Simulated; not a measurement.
**BSiHO (triplet): one geometry, many settings at distance O2–Si3 = 1.506 Å**

What do other methods and options give for BSiHO (triplet) at this geometry, and how long do they take?

Method: the settings change from run to run; program: unnamed code, Gaussian basis.

13 further runs of the same task are left out: 12 that didn't finish, 1 set aside as unsound or not needed.

## 1. What is computed

The geometry derives from a PBE0/def2-TZVP stationary point (not a proven minimum). One bond is set to the value named and the two fragments are kept rigid.

4 atoms, charge 0, spin multiplicity 3.

Atoms are counted from 1 here; the program's logs count them from 0.

Bond lengths: B1–O2 1.301 Å, B1–H4 1.196 Å, O2–Si3 1.506 Å. Angles: O2–B1–H4 128.4°, B1–O2–Si3 176.8°.

## 2. BCCD on UHF/6-31G

File in.yaml:

```yaml
crystal:
  periodic: [false, false, false]
  atoms:
    - {symbol: B, position_ang: [0.000012, -0.288289, 0.817860]}
    - {symbol: O, position_ang: [-0.000018, -0.170305, -0.478032]}
    - {symbol: Si, position_ang: [0.000001, -0.118825, -1.983152]}
    - {symbol: H, position_ang: [0.000004, 0.577418, 1.643323]}
basis:
  gaussian: {orbitals: 6-31G, fitting: {mean_field: def2-universal-jkfit}, point_charges: [{charge: -1.00, position_ang: [4.954, 0.389, -0.633]}]}
magnetization: {spin_polarized: true, initial_magnetization: 2}
correlation: {method: bccd, electrons: valence}
```

Launch:

```console
dft run in.yaml --threads 1 --pin off --events-out ev --progress --plain --max-ram 2393MiB
```

Log:

```text
Functional definition: HF
  name "HF"
  cite "Fock, Z. Phys. 61, 126 (1930) doi:10.1007/BF01340294"
  parent pbe
  exchange = exact_x
  correlation = 0
298 factors; integrals over basis functions are off by at most 4.8e-2 eV
mean field evaluation 1: about -10580.8489 eV, gradient 1.9e1 eV
mean field evaluation 2: about -10582.2924 eV, gradient 1.2e1 eV
mean field evaluation 4: about -10583.0423 eV, gradient 8.5e-1 eV
mean field evaluation 8: about -10583.0597 eV, gradient 1.4e-6 eV
mean field evaluation 16: about -10583.0596 eV, gradient 1.8e-2 eV
mean field evaluation 32: about -10583.0182 eV, gradient 4.7e-1 eV
mean field evaluation 64: about -10580.1377 eV, gradient 6.5e0 eV
mean field evaluation 96: about -10581.2894 eV, gradient 7.8e-1 eV
mean field evaluation 128: about -10581.2635 eV, gradient 1.2e0 eV
mean field -10583.05971529 eV, -388.9202710814 hartree, gradient 1.4e-6 eV, S^2 2.011841; 7 other end points of the search recorded, 0 dependent functions left out
determinant -10583.05971529 eV, -388.9202710814 hartree, with singles and doubles -10588.51486966 eV, -389.1207443068 hartree
determinant -10582.89255392 eV, -388.9141280144 hartree, with singles and doubles -10588.15070369 eV, -389.1073614544 hartree
determinant -10580.46462462 eV, -388.8249032582 hartree, with singles and doubles -10585.87918415 eV, -389.0238846510 hartree
determinant -10583.05971529 eV, -388.9202710814 hartree, with singles and doubles -10588.51975361 eV, -389.1209237888 hartree
determinant -10582.89255392 eV, -388.9141280144 hartree, with singles and doubles -10588.14963616 eV, -389.1073222233 hartree
7 core orbitals not correlated: weight in the atoms' cores, before any rotation towards them, 1.000 or more for the frozen orbitals, at most 0.000 for the correlated occupied ones
reference -10583.05971529 eV, -388.9202710814 hartree; 8, 6 occupied and 18, 20 virtual orbitals, 298 factors
second order -4.93913995 eV of doubles, -0.00000000 eV of singles
cycle   1  -5.43370234 eV  change    2.6e-2 eV  update   1.7e-2
cycle   2  -5.43290844 eV  change    7.9e-4 eV  update   5.5e-3
cycle   3  -5.43236224 eV  change    5.5e-4 eV  update   2.7e-3
cycle   4  -5.42995456 eV  change    2.4e-3 eV  update   1.6e-3
cycle   5  -5.43069028 eV  change   -7.4e-4 eV  update   9.6e-4
cycle   6  -5.43067326 eV  change    1.7e-5 eV  update   4.6e-4
cycle   7  -5.43065591 eV  change    1.7e-5 eV  update   2.4e-4
cycle   8  -5.43074337 eV  change   -8.7e-5 eV  update   1.3e-4
cycle   9  -5.43075999 eV  change   -1.7e-5 eV  update   8.0e-5
cycle  10  -5.43076224 eV  change   -2.3e-6 eV  update   6.1e-5
cycle  11  -5.43076336 eV  change   -1.1e-6 eV  update   5.2e-5
cycle  12  -5.43075156 eV  change    1.2e-5 eV  update   4.4e-5
cycle  13  -5.43075703 eV  change   -5.5e-6 eV  update   3.3e-5
cycle  14  -5.43074823 eV  change    8.8e-6 eV  update   2.3e-5
cycle  15  -5.43075266 eV  change   -4.4e-6 eV  update   1.5e-5
Total energy: -10588.49046795 eV, -389.1198475605 hartree
```

Run time: 11 s. Hardware: 1 thread of Intel Xeon at 2.50GHz, shared host.

From the report: ⟨S²⟩ of the determinant 2.012 (pure triplet: 2.00); correlation -5.4308 eV; largest double amplitude 0.09.

## 3. MP2 on UHF/cc-pVDZ

in.yaml: that of step 2 with these lines changed.

```diff
@@ -8,4 +8,4 @@
 basis:
-  gaussian: {orbitals: 6-31G, fitting: {mean_field: def2-universal-jkfit}, point_charges: [{charge: -1.00, position_ang: [4.954, 0.389, -0.633]}]}
+  gaussian: {orbitals: cc-pVDZ}
 magnetization: {spin_polarized: true, initial_magnetization: 2}
-correlation: {method: bccd, electrons: valence}
+correlation: {method: mp2, electrons: outside_noble_gas}
```

Same command.

Log:

```text
Functional definition: HF
  name "HF"
  cite "Fock, Z. Phys. 61, 126 (1930) doi:10.1007/BF01340294"
  parent pbe
  exchange = exact_x
  correlation = 0
487 factors; integrals over basis functions are off by at most 8.9e-4 eV
mean field evaluation 1: about -10582.6442 eV, gradient 2.0e1 eV
mean field evaluation 2: about -10582.7244 eV, gradient 2.0e1 eV
mean field evaluation 4: about -10584.9778 eV, gradient 3.0e0 eV
mean field evaluation 8: about -10585.1467 eV, gradient 1.2e-1 eV
mean field evaluation 16: about -10584.8774 eV, gradient 3.2e0 eV
mean field evaluation 32: about -10583.4624 eV, gradient 7.2e0 eV
mean field evaluation 64: about -10585.1468 eV, gradient 7.8e-2 eV
mean field -10585.14701778 eV, -388.9969780331 hartree, gradient 4.1e-6 eV, S^2 2.025133; 7 other end points of the search recorded, 0 dependent functions left out
7 core orbitals not correlated: weight in the atoms' cores, before any rotation towards them, 1.000 or more for the frozen orbitals, at most 0.000 for the correlated occupied ones
reference -10585.14701778 eV, -388.9969780331 hartree; 8, 6 occupied and 36, 38 virtual orbitals, 487 factors
second order -8.08600432 eV of doubles, -0.00000000 eV of singles
Total energy: -10593.23302210 eV, -389.2941332109 hartree
```

It took 5.5 s on 1 thread of Intel Xeon at 2.50GHz, shared host.

From the report: ⟨S²⟩ of the determinant 2.025 (pure triplet: 2.00).

## 4. CISD/cc-pVDZ

in.yaml: that of step 3 with these lines changed.

```diff
@@ -9,3 +9,4 @@
   gaussian: {orbitals: cc-pVDZ}
-magnetization: {spin_polarized: true, initial_magnetization: 2}
-correlation: {method: mp2, electrons: outside_noble_gas}
+magnetization: {spin_polarized: false, initial_magnetization: 2}
+hamiltonian: {pseudopotentials: {relativity: scalar}}
+correlation: {active_space: {ras: {orbitals: [6, 2, 36], electrons: 14, max_holes: 2, max_particles: 2}, fixed_orbitals: true}}
```

Launched as before.

Log:

```text
Functional definition: HF
  name "HF"
  cite "Fock, Z. Phys. 61, 126 (1930) doi:10.1007/BF01340294"
  parent pbe
  exchange = exact_x
  correlation = 0
487 factors; integrals over basis functions are off by at most 8.9e-4 eV
mean field evaluation 1: about -10598.9143 eV, gradient 2.7e1 eV
mean field evaluation 2: about -10598.9912 eV, gradient 2.7e1 eV
mean field evaluation 4: about -10601.1931 eV, gradient 3.1e0 eV
mean field evaluation 8: about -10601.2675 eV, gradient 1.1e-1 eV
mean field evaluation 16: about -10600.6895 eV, gradient 4.7e0 eV
mean field evaluation 32: about -10600.9835 eV, gradient 3.9e-5 eV
mean field -10601.26775596 eV, -389.5894042341 hartree, gradient 2.0e-6 eV, S^2 2.000000; 5 other end points of the search recorded, 0 dependent functions left out
reference -10601.26775596 eV, -389.5894042341 hartree; 15, 13 occupied and 36, 38 virtual orbitals, 487 factors
state -10609.43914295 eV, -389.8896971671 hartree
Total energy: -10609.43914295 eV, -389.8896971671 hartree
Relativity: scalar
```

Run time: 19 s. Hardware: 1 thread of Intel Xeon at 2.50GHz, shared host.

From the report: 403,696 determinants.

## 5. CCSD/cc-pVDZ

File in.yaml:

```yaml
crystal:
  periodic: [false, false, false]
  atoms:
    - {symbol: B, position_ang: [0.000012, -0.288289, 0.817860]}
    - {symbol: O, position_ang: [-0.000018, -0.170305, -0.478032]}
    - {symbol: Si, position_ang: [0.000001, -0.118825, -1.983152]}
    - {symbol: H, position_ang: [0.000004, 0.577418, 1.643323]}
basis:
  gaussian: {orbitals: cc-pVDZ}
magnetization: {spin_polarized: true, initial_magnetization: 2}
hamiltonian: {xc: {name: PBE0}}
correlation: {method: ccsd, electrons: all}
accuracy: high
scf: {lower_state_search: off}
```

Same command.

Log:

```text
Functional definition: PBE0
  name "PBE0"
  cite "Adamo & Barone, J. Chem. Phys. 110, 6158 (1999) doi:10.1063/1.478522"
  cite "Perdew, Burke & Ernzerhof, Phys. Rev. Lett. 77, 3865 (1996) doi:10.1103/PhysRevLett.77.3865"
  parent pbe
  parameter a = 0.25
  parameter kappa = 0.804
  parameter beta = 0.06672455060314922
  exchange = (1 - a)*pbe_x(kappa = kappa, mu = beta*pi^2/3) + a*exact_x
  correlation = pbe_c(beta = beta)
these checks for a lower state are left out or cut short: stability, starts, cluster_reference, orbital_swaps, neighbouring_geometries, increment
1040 factors; integrals over basis functions are off by at most 3.8e-9 eV
mean field evaluation 1: about -10603.0834 eV, gradient 3.2e1 eV
mean field evaluation 2: about -10603.1950 eV, gradient 3.2e1 eV
mean field evaluation 4: about -10607.7214 eV, gradient 2.2e0 eV
mean field evaluation 8: about -10607.8194 eV, gradient 8.3e-1 eV
mean field evaluation 16: about -10607.8293 eV, gradient 5.9e-3 eV
mean field evaluation 32: about -10607.8293 eV, gradient 1.6e-8 eV
mean field -10607.82928064 eV, -389.8305358185 hartree, gradient 1.6e-8 eV, S^2 2.014653; 0 other end points of the search recorded, 0 dependent functions left out
reference -10584.47277414 eV, -388.9722000364 hartree; 15, 13 occupied and 36, 38 virtual orbitals, 1040 factors
second order -9.14916631 eV of doubles, -0.36971826 eV of singles
cycle   1  -9.37820917 eV  change    1.4e-1 eV  update   9.7e-2
cycle   2  -9.69040069 eV  change   -3.1e-1 eV  update   3.9e-2
cycle   3  -9.80126350 eV  change   -1.1e-1 eV  update   1.5e-2
cycle   4  -9.80185772 eV  change   -5.9e-4 eV  update   6.2e-3
cycle   5  -9.80472421 eV  change   -2.9e-3 eV  update   3.6e-3
cycle   6  -9.80665962 eV  change   -1.9e-3 eV  update   2.0e-3
cycle   7  -9.80702187 eV  change   -3.6e-4 eV  update   1.0e-3
cycle   8  -9.80769118 eV  change   -6.7e-4 eV  update   4.6e-4
cycle   9  -9.80772190 eV  change   -3.1e-5 eV  update   1.5e-4
cycle  10  -9.80769758 eV  change    2.4e-5 eV  update   5.7e-5
cycle  11  -9.80772427 eV  change   -2.7e-5 eV  update   2.0e-5
cycle  12  -9.80771484 eV  change    9.4e-6 eV  update   8.4e-6
cycle  13  -9.80771829 eV  change   -3.4e-6 eV  update   4.6e-6
cycle  14  -9.80771754 eV  change    7.5e-7 eV  update   2.7e-6
cycle  15  -9.80771644 eV  change    1.1e-6 eV  update   1.2e-6
cycle  16  -9.80771668 eV  change   -2.4e-7 eV  update   4.2e-7
cycle  17  -9.80771637 eV  change    3.0e-7 eV  update   1.6e-7
cycle  18  -9.80771634 eV  change    3.6e-8 eV  update   7.2e-8
cycle  19  -9.80771639 eV  change   -5.7e-8 eV  update   4.4e-8
cycle  20  -9.80771642 eV  change   -2.7e-8 eV  update   2.9e-8
cycle  21  -9.80771577 eV  change    6.5e-7 eV  update   1.5e-7
cycle  22  -9.80771572 eV  change    5.1e-8 eV  update   5.9e-8
cycle  23  -9.80771567 eV  change    5.4e-8 eV  update   2.0e-8
cycle  24  -9.80771566 eV  change    2.9e-9 eV  update   8.5e-9
cycle  25  -9.80771566 eV  change    1.5e-9 eV  update   4.0e-9
cycle  26  -9.80771566 eV  change   9.9e-10 eV  update   2.4e-9
Total energy: -10594.28048980 eV, -389.3326269390 hartree
Checks for a lower state left out: stability, starts, cluster_reference, orbital_swaps, neighbouring_geometries, increment
```

Wall time 32 s (1 thread of Intel Xeon at 2.50GHz, shared host); peak memory 0.33 GiB.

From the report: ⟨S²⟩ of the determinant 2.015 (pure triplet: 2.00); correlation -9.8077 eV; T1 0.019; largest double amplitude 0.09. The orbitals are Kohn-Sham ones, so correlation energy and T1 don't compare with those on Hartree-Fock orbitals.

## 6. CCSD(T)/STO-3G

File in.yaml:

```yaml
crystal:
  periodic: [false, false, false]
  atoms:
    - {symbol: B, position_ang: [0.000012, -0.288289, 0.817860]}
    - {symbol: O, position_ang: [-0.000018, -0.170305, -0.478032]}
    - {symbol: Si, position_ang: [0.000001, -0.118825, -1.983152]}
    - {symbol: H, position_ang: [0.000004, 0.577418, 1.643323]}
basis:
  gaussian: {orbitals: STO-3G}
magnetization: {spin_polarized: false, initial_magnetization: 2}
hamiltonian: {xc: {name: PBE0}}
correlation: {method: ccsd_t, electrons: all}
scf: {lower_state_search: light}
```

The command is unchanged.

Log:

```text
Functional definition: PBE0
  name "PBE0"
  cite "Adamo & Barone, J. Chem. Phys. 110, 6158 (1999) doi:10.1063/1.478522"
  cite "Perdew, Burke & Ernzerhof, Phys. Rev. Lett. 77, 3865 (1996) doi:10.1103/PhysRevLett.77.3865"
  parent pbe
  parameter a = 0.25
  parameter kappa = 0.804
  parameter beta = 0.06672455060314922
  exchange = (1 - a)*pbe_x(kappa = kappa, mu = beta*pi^2/3) + a*exact_x
  correlation = pbe_c(beta = beta)
247 factors; integrals over basis functions are off by at most 4.4e-5 eV
mean field evaluation 1: about -10478.0049 eV, gradient 1.1e1 eV
mean field evaluation 2: about -10477.9948 eV, gradient 1.1e1 eV
mean field evaluation 4: about -10479.1019 eV, gradient 4.0e0 eV
mean field evaluation 8: about -10479.2026 eV, gradient 1.2e-1 eV
mean field evaluation 16: about -10479.2025 eV, gradient 1.5e-5 eV
mean field evaluation 32: about -10479.2038 eV, gradient 1.4e-1 eV
mean field -10479.20246748 eV, -385.1035876213 hartree, gradient 1.0e-6 eV, S^2 2.000000; 3 other end points of the search recorded, 0 dependent functions left out
mean field evaluation 64: about -10456.9615 eV, gradient 4.5e-1 eV
reference -10456.73776237 eV, -384.2780249356 hartree; 15, 13 occupied and 5, 7 virtual orbitals, 247 factors
second order -3.55501816 eV of doubles, -0.48458655 eV of singles
cycle   1  -3.77350976 eV  change    2.6e-1 eV  update   1.2e-1
cycle   2  -4.06453503 eV  change   -2.9e-1 eV  update   3.7e-2
cycle   3  -4.14684236 eV  change   -8.2e-2 eV  update   2.0e-2
cycle   4  -4.15710232 eV  change   -1.0e-2 eV  update   8.5e-3
cycle   5  -4.15672793 eV  change    3.7e-4 eV  update   4.5e-3
cycle   6  -4.15572261 eV  change    1.0e-3 eV  update   2.3e-3
cycle   7  -4.15612592 eV  change   -4.0e-4 eV  update   7.9e-4
cycle   8  -4.15630545 eV  change   -1.8e-4 eV  update   2.5e-4
cycle   9  -4.15619249 eV  change    1.1e-4 eV  update   1.2e-4
cycle  10  -4.15617878 eV  change    1.4e-5 eV  update   4.2e-5
cycle  11  -4.15618537 eV  change   -6.6e-6 eV  update   1.8e-5
perturbative correction -0.24867728 eV, -0.0091387216 hartree
Total energy: -10461.14262502 eV, -384.4399006524 hartree
```

It took 4.9 s on 1 thread of Intel Xeon at 2.50GHz, shared host.

From the report: correlation -4.4049 eV; T1 0.017; largest double amplitude 0.11. The orbitals are Kohn-Sham ones, so correlation energy and T1 don't compare with those on Hartree-Fock orbitals.

## 7. CCSD on ROHF/6-31G

in.yaml: that of step 6 with these lines changed.

```diff
@@ -8,6 +8,6 @@
 basis:
-  gaussian: {orbitals: STO-3G}
+  gaussian: {orbitals: 6-31G, point_charges: [{charge: 0.50, position_ang: [4.500, -0.077, 0.373]}]}
 magnetization: {spin_polarized: false, initial_magnetization: 2}
-hamiltonian: {xc: {name: PBE0}}
-correlation: {method: ccsd_t, electrons: all}
-scf: {lower_state_search: light}
+correlation: {method: ccsd, electrons: valence}
+accuracy: high
+output: {forces: true}
```

Same command.

Log:

```text
Functional definition: HF
  name "HF"
  cite "Fock, Z. Phys. 61, 126 (1930) doi:10.1007/BF01340294"
  parent pbe
  exchange = exact_x
  correlation = 0
708 factors; integrals over basis functions are off by at most 3.5e-9 eV
mean field evaluation 1: about -10580.6914 eV, gradient 2.6e1 eV
mean field evaluation 2: about -10580.7004 eV, gradient 2.6e1 eV
mean field evaluation 4: about -10582.8797 eV, gradient 2.9e0 eV
mean field evaluation 8: about -10582.9415 eV, gradient 1.8e-3 eV
mean field evaluation 16: about -10580.6911 eV, gradient 2.6e1 eV
mean field evaluation 32: about -10582.9418 eV, gradient 6.9e-2 eV
mean field evaluation 64: about -10579.6772 eV, gradient 2.4e0 eV
mean field evaluation 96: about -10580.9258 eV, gradient 4.7e-2 eV
mean field evaluation 128: about -10582.5930 eV, gradient 7.3e-3 eV
mean field evaluation 160: about -10580.4333 eV, gradient 7.2e-2 eV
mean field -10582.94152482 eV, -388.9159276619 hartree, gradient 1.6e-8 eV, S^2 2.000000; 7 other end points of the search recorded, 0 dependent functions left out
mean field evaluation 192: about -10582.9986 eV, gradient 2.8e-1 eV
determinant -10582.94152482 eV, -388.9159276619 hartree, with singles and doubles -10588.45829076 eV, -389.1186650706 hartree
determinant -10582.59300616 eV, -388.9031198373 hartree, with singles and doubles -10587.91213651 eV, -389.0985942721 hartree
determinant -10580.92605018 eV, -388.8418603347 hartree, with singles and doubles -10588.31695566 eV, -389.1134711014 hartree
determinant -10580.43331415 eV, -388.8237526196 hartree, with singles and doubles -10586.02220948 eV, -389.0291407347 hartree
determinant -10582.94152482 eV, -388.9159276619 hartree, with singles and doubles -10588.46216997 eV, -389.1188076291 hartree
determinant -10582.59300616 eV, -388.9031198373 hartree, with singles and doubles -10587.91246326 eV, -389.0986062801 hartree
determinant -10580.92605018 eV, -388.8418603347 hartree, with singles and doubles -10588.21540579 eV, -389.1097392127 hartree
7 core orbitals not correlated: weight in the atoms' cores, before any rotation towards them, 1.000 or more for the frozen orbitals, at most 0.000 for the correlated occupied ones
reference -10582.94152482 eV, -388.9159276619 hartree; 8, 6 occupied and 18, 20 virtual orbitals, 708 factors
second order -4.94585672 eV of doubles, -0.03069839 eV of singles
cycle   1  -5.52064695 eV  change   -1.8e-6 eV  update   3.9e-6
cycle   2  -5.52064598 eV  change    9.7e-7 eV  update   3.2e-6
cycle   3  -5.52064670 eV  change   -7.2e-7 eV  update   2.2e-6
cycle   4  -5.52064610 eV  change    6.0e-7 eV  update   1.5e-6
cycle   5  -5.52064635 eV  change   -2.5e-7 eV  update   1.0e-6
cycle   6  -5.52064588 eV  change    4.7e-7 eV  update   8.1e-7
cycle   7  -5.52064584 eV  change    4.2e-8 eV  update   5.7e-7
cycle   8  -5.52064587 eV  change   -3.4e-8 eV  update   3.3e-7
cycle   9  -5.52064610 eV  change   -2.3e-7 eV  update   1.3e-7
cycle  10  -5.52064611 eV  change   -2.5e-9 eV  update   6.2e-8
cycle  11  -5.52064611 eV  change   -1.7e-9 eV  update   3.7e-8
cycle  12  -5.52064555 eV  change    5.6e-7 eV  update   1.1e-7
cycle  13  -5.52064552 eV  change    2.6e-8 eV  update   3.7e-8
cycle  14  -5.52064550 eV  change    2.4e-8 eV  update   1.5e-8
cycle  15  -5.52064550 eV  change   -4.9e-9 eV  update   8.2e-9
cycle  16  -5.52064551 eV  change   -5.5e-9 eV  update   4.4e-9
cycle  17  -5.52064551 eV  change   -3.1e-9 eV  update   2.4e-9
cycle  18  -5.52064551 eV  change   -1.4e-9 eV  update   1.1e-9
cycle  19  -5.52064551 eV  change  -3.6e-10 eV  update  4.6e-10
the calculation of the forces begins
Total energy: -10588.46217034 eV, -389.1188076424 hartree
Atom 0 at     0.000012    -0.288289     0.817860 Å, force    -0.005375    -0.718574     2.853484 eV/Å
Atom 1 at    -0.000018    -0.170305    -0.478032 Å, force     0.040837     0.036548     7.271280 eV/Å
Atom 2 at     0.000001    -0.118825    -1.983152 Å, force    -0.012446     0.373051   -10.153686 eV/Å
Atom 3 at     0.000004     0.577418     1.643323 Å, force    -0.025635     0.313179     0.037872 eV/Å
Dipole moment:    -0.091951     0.060845    -0.039923 e Å
```

Wall time 18 s (1 thread of Intel Xeon at 2.50GHz, shared host).

From the report: correlation -5.5206 eV; T1 0.036; largest double amplitude 0.10.

[end of part 1 of 2]
